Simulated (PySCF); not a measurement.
# SVWN5/STO-3G run of CH4S (methanethiol)

Aim: the vertical ionisation energy of CH4S (methanethiol) at SVWN5/STO-3G, from 2 runs. Input form: a Python script.

The calculation is run with PySCF 2.14.0.

5 further runs of the same task are left out: 5 set aside as unsound or not needed.

**Experimental background.**

From NIST CCCBDB, for the gas: vertical ionisation energy 9.44 eV.

The results are compared with them further down.

### Step 1. Starting point

The species is CH4S (6 atoms), meant as a singlet with charge 0. SMILES: `CS`. Geometry: relaxed at PBE0-D4/def2-TZVP.

Bond lengths: C1–S2 1.806 Å, C1–H3 1.089 Å, C1–H4 1.090 Å, C1–H5 1.089 Å, S2–H6 1.342 Å. Angles: C1–S2–H6 97.1°, S2–C1–H3 111.5°, S2–C1–H4 106.2°, S2–C1–H5 111.5°, H3–C1–H4 108.6°, H3–C1–H5 110.3°, H4–C1–H5 108.6°.

### Step 2. The energy at SVWN5/STO-3G

geometry.xyz reads:

```xyz
6

C     -0.144730    -0.282510    -0.375110
S      0.565000     0.041950     1.253720
H     -1.183620     0.040360    -0.430010
H     -0.109440    -1.363350    -0.511920
H      0.439040     0.186520    -1.166170
H      0.433740     1.377050     1.229490
```

job.py reads:

```python
from pyscf import gto, dft

mol = gto.M(
    atom='geometry.xyz',
    verbose=4,
    basis='sto-3g',
    max_memory=1860,
)

mf = dft.RKS(mol)
mf.xc = 'svwn'
mf.grids.level = 5
mf.conv_tol = 1e-10
mf.kernel()
if not mf.converged:
    mf = mf.newton().run(mf.mo_coeff, mf.mo_occ)

e_final = mf.e_tot
print('Final energy', e_final)
```

Run with:

```console
$ OMP_NUM_THREADS=1 python job.py
```

Log:

```text
PySCF version 2.14.0

[INPUT] num. atoms = 6
[INPUT] num. electrons = 26
[INPUT] charge = 0
[INPUT] spin (= nelec alpha-beta = 2S) = 0
[INPUT] symmetry False subgroup None
[INPUT] Mole.unit = angstrom
[INPUT] Symbol           X                Y                Z      unit          X                Y                Z       unit  Magmom
[INPUT]  1 C     -0.144730000000  -0.282510000000  -0.375110000000 AA   -0.273500062008  -0.533866527451  -0.708855166586 Bohr   0.0
[INPUT]  2 S      0.565000000000   0.041950000000   1.253720000000 AA    1.067695260379   0.079274010926   2.369187436890 Bohr   0.0
[INPUT]  3 H     -1.183620000000   0.040360000000  -0.430010000000 AA   -2.236717635558   0.076269346387  -0.812601130824 Bohr   0.0
[INPUT]  4 H     -0.109440000000  -1.363350000000  -0.511920000000 AA   -0.206811627072  -2.576358111926  -0.967388597687 Bohr   0.0
[INPUT]  5 H      0.439040000000   0.186520000000  -1.166170000000 AA    0.829665357729   0.352471716754  -2.203741914684 Bohr   0.0
[INPUT]  6 H      0.433740000000   1.377050000000   1.229490000000 AA    0.819649809269   2.602247359832   2.323399372891 Bohr   0.0

nuclear repulsion = 56.5351497866072
number of shells = 12
number of NR pGTOs = 54
number of NR cGTOs = 18
basis = sto-3g
ecp = {}

******** <class 'pyscf.dft.rks.RKS'> ********
method = RKS
initial guess = minao
damping factor = 0
level_shift factor = 0
DIIS = <class 'pyscf.scf.diis.CDIIS'>
diis_start_cycle = 1
diis_space = 8
diis_damp = 0
SCF conv_tol = 1e-10
SCF conv_tol_grad = None
SCF max_cycles = 50
direct_scf = True
direct_scf_tol = 1e-13
XC library pyscf.dft.libxc version 7.0.0
    S. Lehtola, C. Steigemann, M. J.T. Oliveira, and M. A.L. Marques.,  SoftwareX 7, 1–5 (2018)
XC functionals = svwn
    P. A. M. Dirac.,  Math. Proc. Cambridge Philos. Soc. 26, 376 (1930)
    F. Bloch.,  Z. Phys. 57, 545 (1929)
    S. H. Vosko, L. Wilk, and M. Nusair.,  Can. J. Phys. 58, 1200 (1980)
radial grids:
    Treutler-Ahlrichs [JCP 102, 346 (1995); DOI:10.1063/1.469408] (M4) radial grids

becke partition: Becke, JCP 88, 2547 (1988); DOI:10.1063/1.454033
pruning grids: <function nwchem_prune>
grids dens level: 5
symmetrized grids: False
atomic radii adjust function: <function treutler_atomic_radii_adjust>
small_rho_cutoff = 0
Set gradient conv threshold to 1e-05
Initial guess from minao.
tot grids = 180192
init E= -431.759679493348
  HOMO = -0.209030061379441  LUMO = 0.101744458939275  gap/eV = 8.45661
cycle= 1 E= -431.974795163783  delta_E= -0.215  |g|= 0.195  |ddm|= 2.83
  HOMO = -0.0234320448060784  LUMO = 0.243369356187205  gap/eV = 7.26004
cycle= 2 E= -431.979121801236  delta_E= -0.00433  |g|= 0.173  |ddm|= 0.733
  HOMO = -0.0602305029410202  LUMO = 0.211952782839386  gap/eV = 7.40648
cycle= 3 E= -431.991920276079  delta_E= -0.0128  |g|= 0.0106  |ddm|= 0.344
  HOMO = -0.0618756884128425  LUMO = 0.212096118130902  gap/eV = 7.45515
cycle= 4 E= -431.991970968577  delta_E= -5.07e-05  |g|= 0.00525  |ddm|= 0.0338
  HOMO = -0.0613363837267076  LUMO = 0.211889114051926  gap/eV = 7.43484
cycle= 5 E= -431.991980230376  delta_E= -9.26e-06  |g|= 0.000778  |ddm|= 0.00829
  HOMO = -0.0613012222218419  LUMO = 0.21193999852275  gap/eV = 7.43527
cycle= 6 E= -431.991980497647  delta_E= -2.67e-07  |g|= 5.22e-05  |ddm|= 0.00178
  HOMO = -0.0613152417584122  LUMO = 0.211925779605364  gap/eV = 7.43527
cycle= 7 E= -431.99198049895  delta_E= -1.3e-09  |g|= 2.19e-06  |ddm|= 0.000124
  HOMO = -0.0613148201924152  LUMO = 0.211926188715199  gap/eV = 7.43527
cycle= 8 E= -431.991980498952  delta_E= -2.16e-12  |g|= 1.71e-07  |ddm|= 5.58e-06
  HOMO = -0.0613148831096342  LUMO = 0.211926152799019  gap/eV = 7.43527
Extra cycle  E= -431.991980498952  delta_E= -5.68e-14  |g|= 1.19e-07  |ddm|= 6.32e-07
converged SCF energy = -431.991980498952
Final energy -431.9919804989518
```

Wall time 1.6 s (1 thread of Arm Neoverse V2, shared host); peak memory 0.14 GiB.

### Step 3. The doublet cation

input.py reads:

```python
from pyscf import gto, dft

mol = gto.Mole()
mol.atom = [
    ('C', (-0.144730, -0.282510, -0.375110)),
    ('S', (0.565000, 0.041950, 1.253720)),
    ('H', (-1.183620, 0.040360, -0.430010)),
    ('H', (-0.109440, -1.363350, -0.511920)),
    ('H', (0.439040, 0.186520, -1.166170)),
    ('H', (0.433740, 1.377050, 1.229490)),
]
mol.charge = 1
mol.basis = 'sto-3g'
mol.verbose = 4
mol.max_memory = 1860
mol.spin = 1
mol.build()

mf = dft.UKS(mol)
mf.xc = 'svwn'
mf.grids.level = 5
mf.conv_tol = 1e-10
mf.kernel()
if not mf.converged:
    mf = mf.newton().run(mf.mo_coeff, mf.mo_occ)

energy = mf.e_tot
print(f'total energy: {energy:.8f} hartree')
```

Run with:

```console
$ OMP_NUM_THREADS=1 python input.py
```

Log:

```text
PySCF version 2.14.0

[INPUT] num. atoms = 6
[INPUT] num. electrons = 25
[INPUT] charge = 1
[INPUT] spin (= nelec alpha-beta = 2S) = 1
[INPUT] symmetry False subgroup None
[INPUT] Mole.unit = angstrom
[INPUT] Symbol           X                Y                Z      unit          X                Y                Z       unit  Magmom
[INPUT]  1 C     -0.144730000000  -0.282510000000  -0.375110000000 AA   -0.273500062008  -0.533866527451  -0.708855166586 Bohr   0.0
[INPUT]  2 S      0.565000000000   0.041950000000   1.253720000000 AA    1.067695260379   0.079274010926   2.369187436890 Bohr   0.0
[INPUT]  3 H     -1.183620000000   0.040360000000  -0.430010000000 AA   -2.236717635558   0.076269346387  -0.812601130824 Bohr   0.0
[INPUT]  4 H     -0.109440000000  -1.363350000000  -0.511920000000 AA   -0.206811627072  -2.576358111926  -0.967388597687 Bohr   0.0
[INPUT]  5 H      0.439040000000   0.186520000000  -1.166170000000 AA    0.829665357729   0.352471716754  -2.203741914684 Bohr   0.0
[INPUT]  6 H      0.433740000000   1.377050000000   1.229490000000 AA    0.819649809269   2.602247359832   2.323399372891 Bohr   0.0

nuclear repulsion = 56.5351497866072
number of shells = 12
number of NR pGTOs = 54
number of NR cGTOs = 18
basis = sto-3g
ecp = {}

******** <class 'pyscf.dft.uks.UKS'> ********
method = UKS
initial guess = minao
damping factor = 0
level_shift factor = 0
DIIS = <class 'pyscf.scf.diis.CDIIS'>
diis_start_cycle = 1
diis_space = 8
diis_damp = 0
SCF conv_tol = 1e-10
SCF conv_tol_grad = None
SCF max_cycles = 50
direct_scf = True
direct_scf_tol = 1e-13
number electrons alpha = 13  beta = 12
XC library pyscf.dft.libxc version 7.0.0
    S. Lehtola, C. Steigemann, M. J.T. Oliveira, and M. A.L. Marques.,  SoftwareX 7, 1–5 (2018)
XC functionals = svwn
    P. A. M. Dirac.,  Math. Proc. Cambridge Philos. Soc. 26, 376 (1930)
    F. Bloch.,  Z. Phys. 57, 545 (1929)
    S. H. Vosko, L. Wilk, and M. Nusair.,  Can. J. Phys. 58, 1200 (1980)
radial grids:
    Treutler-Ahlrichs [JCP 102, 346 (1995); DOI:10.1063/1.469408] (M4) radial grids

becke partition: Becke, JCP 88, 2547 (1988); DOI:10.1063/1.454033
pruning grids: <function nwchem_prune>
grids dens level: 5
symmetrized grids: False
atomic radii adjust function: <function treutler_atomic_radii_adjust>
small_rho_cutoff = 0
Set gradient conv threshold to 1e-05
tot grids = 180192
init E= -431.759679493348
[... the frontier-level lines of each cycle are left out ...]

cycle= 1 E= -431.721682165607  delta_E= 0.038  |g|= 0.121  |ddm|= 2.06
cycle= 2 E= -431.70889171945  delta_E= 0.0128  |g|= 0.173  |ddm|= 0.501
cycle= 3 E= -431.734739945278  delta_E= -0.0258  |g|= 0.031  |ddm|= 0.33
cycle= 4 E= -431.735410313978  delta_E= -0.00067  |g|= 0.00436  |ddm|= 0.0473
cycle= 5 E= -431.735436287738  delta_E= -2.6e-05  |g|= 0.000758  |ddm|= 0.0125
cycle= 6 E= -431.73543690859  delta_E= -6.21e-07  |g|= 0.000272  |ddm|= 0.00201
cycle= 7 E= -431.735436976515  delta_E= -6.79e-08  |g|= 7.4e-05  |ddm|= 0.000699
cycle= 8 E= -431.735436982701  delta_E= -6.19e-09  |g|= 8.33e-06  |ddm|= 0.000206
cycle= 9 E= -431.735436982787  delta_E= -8.58e-11  |g|= 8.4e-07  |ddm|= 2.42e-05
Extra cycle  E= -431.735436982787  delta_E= 2.27e-13  |g|= 2.92e-07  |ddm|= 2.52e-06
converged SCF energy = -431.735436982787  <S^2> = 0.75106014  2S+1 = 2.0010599
total energy: -431.73543698 hartree
```

Wall time 2.1 s (1 thread of Arm Neoverse V2, shared host); peak memory 0.14 GiB.

### Step 4. What came out

At SVWN5/STO-3G:

| quantity | value |
| --- | --- |
| singlet CH4S: total energy | -431.99198 Eh |
| singlet CH4S: dipole moment | 1.09 D |
| singlet CH4S: HOMO energy | -1.67 eV |
| singlet CH4S: LUMO energy | 5.77 eV |
| singlet CH4S: HOMO–LUMO gap | 7.44 eV |
| doublet cation: total energy | -431.73544 Eh |
| doublet cation: HOMO energy (highest over α and β) | -13.56 eV |
| doublet cation: LUMO energy (lowest over α and β) | -12.07 eV |
| doublet cation: ⟨S²⟩ | 0.751 |
| vertical ionisation energy (to the doublet cation) | 6.981 eV |

Removing an electron at fixed nuclei costs 6.98 eV (674 kJ/mol). The negative HOMO energy of the first species, 1.67 eV, lies 5.31 eV below that difference. The measured vertical value is 9.44 eV (NIST CCCBDB): this level is 2.46 eV (26 %) too low. In a minimal basis such a difference can be off by several eV, whatever the method.
